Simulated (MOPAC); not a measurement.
# C3H3N (acrylonitrile): PM7-

What is the adiabatic ionisation energy of C3H3N (acrylonitrile) at PM7-? 

The results are computed with MOPAC 23.2.5.

7 further runs of the same task are left out: 7 set aside as unsound or not needed.

**The experiment to reproduce.**

From NIST CCCBDB, for the gas: dipole moment 3.87 D.

CRC Handbook of Chemistry and Physics quotes, for the gas at 298.15 K: heat of formation 43.2 kcal/mol.

The results are compared with them further down.

## Step 1: Starting point

C3H3N has 7 atoms, charge 0, and is taken as a singlet. As SMILES, `C=CC#N`. All atoms were displaced at random from a relaxed shape. The run starts from this shape.

Bond lengths: C1–C2 1.343 Å, C2–C3 1.437 Å, C3–N4 1.149 Å, C1–H5 1.059 Å, C1–H6 1.084 Å, C2–H7 1.080 Å. Angles: C1–C2–C3 122.1°, C2–C3–N4 176.4°, C1–C2–H7 121.3°, C3–C2–H7 116.6°, C2–C1–H5 121.4°, C2–C1–H6 119.4°, H5–C1–H6 119.2°.

## Step 2: A geometry optimisation at PM7-

Input file calc.mop:

```
PM7- DISP CYCLES=300 GRADIENTS GNORM=0.01 EF BONDS AUX(PRECISION=6) THREADS=1
job C3H3N

C     -0.551254     0.832298    -0.357979
C      0.370774     0.105358     0.293144
C      0.402208    -1.329377     0.221118
N      0.497527    -2.473501     0.181510
H     -1.287891     0.373596    -0.964339
H     -0.534230     1.912613    -0.272940
H      1.140381     0.576696     0.887107
```

Command:

```console
mopac calc.mop
```

calc.out:

```text
MOPAC v23.2.5
PM7- CALCULATION RESULTS
[...]
 *  GNORM      - EXIT WHEN GRADIENT NORM DROPS BELOW 0.010
[...]
           Empirical Formula: C3 H3 N  =     7 atoms
      MOLECULAR POINT GROUP   :   Cs
[...]
 CYCLE:     1 TIME:   0.000 TIME LEFT:  2.00D  GRAD.:    64.113 HEAT:  45.15029
[...]
 CYCLE:    33 TIME:   0.000 TIME LEFT:  2.00D  GRAD.:     0.017 HEAT:  43.94503
[...]
     SCF FIELD WAS ACHIEVED
[...]
                              SUM =         43.94503 KCAL/MOL = FINAL HEAT OF FORMATION
          TOTAL ENERGY            =       -593.96647 EV
          ELECTRONIC ENERGY       =      -1652.05056 EV
          CORE-CORE REPULSION     =       1058.08410 EV
          COSMO AREA              =         97.44 SQUARE ANGSTROMS
          COSMO VOLUME            =         79.26 CUBIC ANGSTROMS
          GRADIENT NORM           =          0.01663          =       0.00629 PER ATOM
          IONIZATION POTENTIAL    =         11.282317 EV
          HOMO LUMO ENERGIES (EV) =        -11.282 -0.541
          NO. OF FILLED LEVELS    =         10
          MOLECULAR WEIGHT        =         53.0634         POINT GROUP:  Cs
[...]
                             CARTESIAN COORDINATES
   1    C       -0.540972926     0.818081091    -0.352893061
   2    C        0.382121976     0.104421495     0.296911055
   3    C        0.427862023    -1.313638453     0.225632473
   4    N        0.471809570    -2.469335844     0.172731366
   5    H       -1.313165270     0.380817035    -0.973858588
   6    H       -0.592628052     1.898623359    -0.311296849
   7    H        1.156699254     0.565917578     0.921563359
           Empirical Formula: C3 H3 N  =     7 atoms
      MOLECULAR POINT GROUP   :   Cs
[...]
              NET ATOMIC CHARGES AND DIPOLE CONTRIBUTIONS
  ATOM NO.   TYPE          CHARGE      No. of ELECS.   s-Pop       p-Pop
    1          C          -0.213830        4.2138     1.10554     3.10829
    2          C          -0.155413        4.1554     1.06556     3.08985
    3          C           0.110429        3.8896     1.10896     2.78061
    4          N          -0.237595        5.2376     1.83162     3.40598
    5          H           0.158241        0.8418     0.84176
    6          H           0.157308        0.8427     0.84269
    7          H           0.180861        0.8191     0.81914
 DIPOLE           X         Y         Z       TOTAL
 POINT-CHG.    -0.482     3.419    -0.111     3.454
 HYBRID        -0.021     0.344     0.010     0.345
 SUM           -0.503     3.763    -0.102     3.797
[...]
 * JOB ENDED NORMALLY *
[...]
```

Wall time 0.08 s (1 thread of Arm Neoverse N1, shared host).

Step by step:

```csv
step,energy from the first frame kept (eV),largest force (eV/Å)
0,0.0000,1.8870
2,-0.0289,0.9041
4,-0.0406,0.2867
6,-0.0503,0.2528
8,-0.0513,0.1063
10,-0.0517,0.0714
12,-0.0519,0.0305
14,-0.0522,0.0511
16,-0.0523,0.0189
18,-0.0523,0.0139
20,-0.0523,0.0015
22,-0.0523,0.0009
24,-0.0523,0.0005
26,-0.0523,0.0006
28,-0.0523,0.0006
30,-0.0523,0.0005
32,-0.0523,0.0005
```

After the run. Bond lengths: C1–C2 1.336 Å, C2–C3 1.421 Å, C3–N4 1.158 Å, C1–H5 1.083 Å, C1–H6 1.083 Å, C2–H7 1.097 Å. Angles: C1–C2–C3 122.1°, C2–C3–N4 179.6°, C1–C2–H7 122.7°, C3–C2–H7 115.2°, C2–C1–H5 123.8°, C2–C1–H6 123.2°, H5–C1–H6 113.0°.

## Step 3: The doublet cation: a geometry optimisation at PM7-

Input file job.mop:

```
PM7- DISP CHARGE=1 GNORM=0.05 CYCLES=300 DOUBLET AUX(PRECISION=6) T=10M THREADS=1
C3H3N

C -0.540973 1 0.818081 1 -0.352893 1
C 0.382122 1 0.104421 1 0.296911 1
C 0.427862 1 -1.313638 1 0.225632 1
N 0.471810 1 -2.469336 1 0.172731 1
H -1.313165 1 0.380817 1 -0.973859 1
H -0.592628 1 1.898623 1 -0.311297 1
H 1.156699 1 0.565918 1 0.921563 1
```

Command:

```console
mopac job.mop
```

job.out:

```text
MOPAC v23.2.5
PM7- CALCULATION RESULTS
[...]
 *  GNORM      - EXIT WHEN GRADIENT NORM DROPS BELOW 0.050
[...]
           Empirical Formula: C3 H3 N  =     7 atoms
      MOLECULAR POINT GROUP   :   Cs
[...]
 CYCLE:     1 TIME:   0.000 TIME LEFT: 10.00M  GRAD.:   176.681 HEAT:  296.1784
[...]
 CYCLE:   189 TIME:   0.000 TIME LEFT:  9.99M  GRAD.:     0.047 HEAT:  289.2454
[...]
     SCF FIELD WAS ACHIEVED
[...]
                              SUM =        289.24535 KCAL/MOL = FINAL HEAT OF FORMATION
          TOTAL ENERGY            =       -583.32924 EV
          ELECTRONIC ENERGY       =      -1630.02137 EV
          CORE-CORE REPULSION     =       1046.69213 EV
          COSMO AREA              =         97.81 SQUARE ANGSTROMS
          COSMO VOLUME            =         79.68 CUBIC ANGSTROMS
          GRADIENT NORM           =          0.04712          =       0.01781 PER ATOM
          IONIZATION POTENTIAL    =         17.628898 EV
          ALPHA SOMO LUMO (EV)    =        -17.629 -8.257
          BETA  SOMO LUMO (EV)    =        -18.888 -9.621
          NO. OF ALPHA ELECTRONS  =         10
          NO. OF BETA  ELECTRONS  =          9
          MOLECULAR WEIGHT        =         53.0634         POINT GROUP:  C1
[...]
                             CARTESIAN COORDINATES
   1    C       -0.571618643     0.839395442    -0.353350935
   2    C        0.435445913     0.081887018     0.240843224
   3    C        0.424669161    -1.320485730     0.238128340
   4    N        0.437966492    -2.483885950     0.246029698
   5    H       -1.064184583     0.555857469    -1.300096485
   6    H       -0.937125004     1.788737113     0.076711993
   7    H        1.311114067     0.582852213     0.738536865
           Empirical Formula: C3 H3 N  =     7 atoms
      MOLECULAR POINT GROUP   :   C1
[...]
              NET ATOMIC CHARGES AND DIPOLE CONTRIBUTIONS
  ATOM NO.   TYPE          CHARGE      No. of ELECS.   s-Pop       p-Pop
    1          C           0.053334        3.9467     1.18690     2.75976
    2          C           0.156179        3.8438     1.13556     2.70826
    3          C          -0.043496        4.0435     1.08594     2.95756
    4          N           0.110354        4.8896     1.82827     3.06138
    5          H           0.233136        0.7669     0.76686
    6          H           0.233972        0.7660     0.76603
    7          H           0.256522        0.7435     0.74348
 DIPOLE           X         Y         Z       TOTAL
 POINT-CHG.    -1.112     5.903    -0.693     6.046
 HYBRID        -0.003     0.480     0.026     0.481
 SUM           -1.115     6.383    -0.667     6.514
[...]
                    (S**2)  =    0.766174
[...]
 * JOB ENDED NORMALLY *
[...]
```

It took 0.36 s on 1 thread of Arm Neoverse N1, shared host.

Steps, from the record of the run:

```csv
step,energy from the first frame kept (eV),largest force (eV/Å)
0,0.0000,5.5590
8,-0.2360,0.0590
16,-0.2362,0.0066
24,-0.2362,0.0024
32,-0.2362,0.0028
40,-0.2362,0.0027
48,-0.2362,0.0028
56,-0.2362,0.0028
64,-0.2363,0.0066
72,-0.2363,0.0068
80,-0.2362,0.0082
88,-0.2363,0.0070
96,-0.2366,0.0142
104,-0.2366,0.0139
112,-0.2366,0.0139
120,-0.2410,0.0449
128,-0.2439,0.0597
136,-0.2518,0.0744
144,-0.2525,0.0759
152,-0.2556,0.0825
160,-0.2865,0.1288
168,-0.2978,0.0482
176,-0.2980,0.0381
184,-0.3005,0.0341
188,-0.3006,0.0011
```

After the run. Bond lengths: C1–C2 1.393 Å, C2–C3 1.402 Å, C3–N4 1.164 Å, C1–H5 1.104 Å, C1–H6 1.104 Å, C2–H7 1.125 Å. Angles: C1–C2–C3 122.5°, C2–C3–N4 178.8°, C1–C2–H7 120.6°, C3–C2–H7 116.9°, C2–C1–H5 123.3°, C2–C1–H6 122.7°, H5–C1–H6 114.0°.

## Step 4: What came out

At PM7-:

| quantity | value |
| --- | --- |
| run 1, PM7-: total energy at the end | -21.82787 Eh |
| run 1, PM7-: dipole moment | 3.80 D |
| run 1, PM7-: HOMO energy | -11.28 eV |
| run 1, PM7-: LUMO energy | -0.54 eV |
| run 1, PM7-: HOMO–LUMO gap | 10.74 eV |
| run 1, PM7-: heat of formation | 43.9 kcal/mol |
| doublet cation: total energy at the end | -21.43695 Eh |
| doublet cation: HOMO energy (over α and β) | -17.63 eV |
| doublet cation: LUMO energy (over α and β) | -9.62 eV |
| doublet cation: heat of formation | 289.2 kcal/mol |
| doublet cation: ⟨S²⟩ | 0.766 |
| adiabatic ionisation energy (to the doublet cation, no zero-point term) | 10.637 eV |

The adiabatic ionisation energy (to the doublet cation, no zero-point term) is 10.64 eV (1026 kJ/mol). The optimisation (run 1, PM7-) took 32 steps and changed the energy by -0.052 eV. The measured dipole moment is 3.87 D (NIST CCCBDB); the computed value is 0.07 D (1.9 %) too low. The measured heat of formation at 298 K is 43.2 kcal/mol (CRC Handbook of Chemistry and Physics); the method is off by +0.8 kcal/mol. The optimisation (doublet cation) took 188 steps and changed the energy by -0.301 eV.
